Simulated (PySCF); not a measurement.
# wB97X-V/STO-3G run of CHF (SMILES [CH]F)

What is the vertical ionisation energy of CHF at wB97X-V/STO-3G? Input form: a Python script.

Program for the calculation: PySCF 2.14.0.

22 further runs of the same task are left out: 10 that didn't finish, 12 set aside as unsound or not needed.

## (1) The structure to begin with

CHF: 3 atoms, total charge 0, spin state singlet. As SMILES, `[CH]F`. The coordinates come from a GFN2-xTB relaxation.

Bond lengths: C1–F2 1.316 Å, C1–H3 1.069 Å. Angles: F2–C1–H3 121.3°.

## (2) A single-point energy at wB97X-V/STO-3G

The input, job.py:

```python
# [CH]F
from pyscf import gto, dft

system = gto.M(
    atom='C -0.128130 -0.359190 -0.106370; F 0.969610 -0.011280 0.530170; H -0.841470 0.370470 -0.423800',
    verbose=4,
    spin=0,
    max_memory=1860,
    basis='sto-3g',
)

calc0 = dft.RKS(system)
calc0.xc = 'wb97x-v'
calc0.nlcgrids.level = 1
calc0.conv_tol = 1e-10
calc0.grids.level = 5
calc0.kernel()
if not calc0.converged:
    calc0 = calc0.newton().run(calc0.mo_coeff, calc0.mo_occ)

e_final = calc0.e_tot
print('E = %.10f Eh' % e_final)
```

Launch:

```console
$ OMP_NUM_THREADS=1 python job.py
```

Standard output:

```text
PySCF version 2.14.0

[INPUT] num. atoms = 3
[INPUT] num. electrons = 16
[INPUT] charge = 0
[INPUT] spin (= nelec alpha-beta = 2S) = 0
[INPUT] symmetry False subgroup None
[INPUT] Mole.unit = angstrom
[INPUT] Symbol           X                Y                Z      unit          X                Y                Z       unit  Magmom
[INPUT]  1 C     -0.128130000000  -0.359190000000  -0.106370000000 AA   -0.242130608341  -0.678770726683  -0.201010167870 Bohr   0.0
[INPUT]  2 F      0.969610000000  -0.011280000000   0.530170000000 AA    1.832297347640  -0.021316110685   1.001876099461 Bohr   0.0
[INPUT]  3 H     -0.841470000000   0.370470000000  -0.423800000000 AA   -1.590147842038   0.700086837368  -0.800865931591 Bohr   0.0

nuclear repulsion = 26.9760243262819
number of shells = 7
number of NR pGTOs = 33
number of NR cGTOs = 11
basis = sto-3g
ecp = {}

******** <class 'pyscf.dft.rks.RKS'> ********
method = RKS
initial guess = minao
damping factor = 0
level_shift factor = 0
DIIS = <class 'pyscf.scf.diis.CDIIS'>
diis_start_cycle = 1
diis_space = 8
diis_damp = 0
SCF conv_tol = 1e-10
SCF conv_tol_grad = None
SCF max_cycles = 50
direct_scf = True
direct_scf_tol = 1e-13
XC library pyscf.dft.libxc version 7.0.0
    S. Lehtola, C. Steigemann, M. J.T. Oliveira, and M. A.L. Marques.,  SoftwareX 7, 1–5 (2018)
XC functionals = wb97x-v
    N. Mardirossian and M. Head-Gordon.,  Phys. Chem. Chem. Phys. 16, 9904-9924 (2014)
radial grids:
    Treutler-Ahlrichs [JCP 102, 346 (1995); DOI:10.1063/1.469408] (M4) radial grids

becke partition: Becke, JCP 88, 2547 (1988); DOI:10.1063/1.454033
pruning grids: <function nwchem_prune>
grids dens level: 5
symmetrized grids: False
atomic radii adjust function: <function treutler_atomic_radii_adjust>
** Following is NLC and NLC Grids **
NLC functional = wb97x-v
radial grids:
    Treutler-Ahlrichs [JCP 102, 346 (1995); DOI:10.1063/1.469408] (M4) radial grids

becke partition: Becke, JCP 88, 2547 (1988); DOI:10.1063/1.454033
pruning grids: <function nwchem_prune>
grids dens level: 1
symmetrized grids: False
atomic radii adjust function: <function treutler_atomic_radii_adjust>
small_rho_cutoff = 0
Set gradient conv threshold to 1e-05
Initial guess from minao.
tot grids = 110400
tot grids = 12952
init E= -136.455666782742
  HOMO = -0.126470796292065  LUMO = -0.00285419927256714  gap/eV = 3.36378
cycle= 1 E= -136.385269008839  delta_E= 0.0704  |g|=  0.3  |ddm|= 2.19
  HOMO = -0.193727105779805  LUMO = 0.118856100262855  gap/eV = 8.50582
cycle= 2 E= -136.395114683987  delta_E= -0.00985  |g|= 0.304  |ddm|= 0.734
  HOMO = -0.190123280263318  LUMO = 0.140449746467067  gap/eV = 8.99535
cycle= 3 E= -136.421513341579  delta_E= -0.0264  |g|= 0.0103  |ddm|= 0.311
  HOMO = -0.188274764660406  LUMO = 0.145477025761665  gap/eV = 9.08185
cycle= 4 E= -136.42156894869  delta_E= -5.56e-05  |g|= 0.00198  |ddm|= 0.0245
  HOMO = -0.188541355516482  LUMO = 0.144944957671182  gap/eV = 9.07462
cycle= 5 E= -136.421572743503  delta_E= -3.79e-06  |g|= 0.000529  |ddm|= 0.00831
  HOMO = -0.188444059895167  LUMO = 0.145083412860708  gap/eV = 9.07574
cycle= 6 E= -136.421573077532  delta_E= -3.34e-07  |g|= 5.85e-05  |ddm|= 0.00318
  HOMO = -0.18846177833559  LUMO = 0.145061733994119  gap/eV = 9.07564
cycle= 7 E= -136.421573080885  delta_E= -3.35e-09  |g|= 1.74e-05  |ddm|= 0.000243
  HOMO = -0.188460001777274  LUMO = 0.145062580006372  gap/eV = 9.07561
cycle= 8 E= -136.421573081118  delta_E= -2.33e-10  |g|= 2.62e-06  |ddm|= 5.64e-05
  HOMO = -0.188460506314169  LUMO = 0.145062472202759  gap/eV = 9.07562
cycle= 9 E= -136.421573081122  delta_E= -4.69e-12  |g|= 3.3e-07  |ddm|= 6.79e-06
  HOMO = -0.188460529724977  LUMO = 0.145062390714686  gap/eV = 9.07562
Extra cycle  E= -136.421573081123  delta_E= -1.99e-13  |g|= 1.46e-07  |ddm|= 6.31e-07
converged SCF energy = -136.421573081123
E = -136.4215730811 Eh
```

It took 7.2 s on 1 thread of Arm Neoverse V1, shared host; peak memory 0.16 GiB.

## (3) The doublet cation at the same level

The input, job.py:

```python
from pyscf import gto, dft

mol = gto.M(
    atom='C -0.128130 -0.359190 -0.106370; F 0.969610 -0.011280 0.530170; H -0.841470 0.370470 -0.423800',
    spin=1,
    charge=1,
    basis='sto-3g',
    verbose=3,
    max_memory=1860,
)

myscf = dft.UKS(mol, xc='wb97x-v')
myscf.nlcgrids.level = 1
myscf.conv_tol = 1e-10
myscf.grids.level = 5
myscf.kernel()
if not myscf.converged:
    myscf = myscf.newton().run(myscf.mo_coeff, myscf.mo_occ)

e_final = myscf.e_tot
print('Final energy', e_final)
```

Launch:

```console
$ OMP_NUM_THREADS=1 python job.py
```

Standard output:

```text
converged SCF energy = -136.153419294603  <S^2> = 0.75328972  2S+1 = 2.003287
Final energy -136.15341929460277
```

It took 9.9 s on 1 thread of Arm Neoverse V1, shared host; peak memory 0.16 GiB.

## (4) Summary of results

At wB97X-V/STO-3G:

| quantity | value |
| --- | --- |
| singlet CHF: total energy | -136.42157 Eh |
| singlet CHF: dipole moment | 1.66 D |
| singlet CHF: HOMO energy | -5.13 eV |
| singlet CHF: LUMO energy | 3.95 eV |
| singlet CHF: HOMO–LUMO gap | 9.08 eV |
| doublet cation: total energy | -136.15342 Eh |
| doublet cation: HOMO energy (highest over α and β) | -19.98 eV |
| doublet cation: LUMO energy (lowest over α and β) | -9.39 eV |
| doublet cation: ⟨S²⟩ | 0.753 |
| vertical ionisation energy (to the doublet cation) | 7.297 eV |

In words: The vertical ionisation energy comes to 7.30 eV (704 kJ/mol). −ε(HOMO) before ionisation, 5.13 eV, is 2.17 eV below this ionisation energy. In a minimal basis such a difference can be off by several eV, whatever the method.
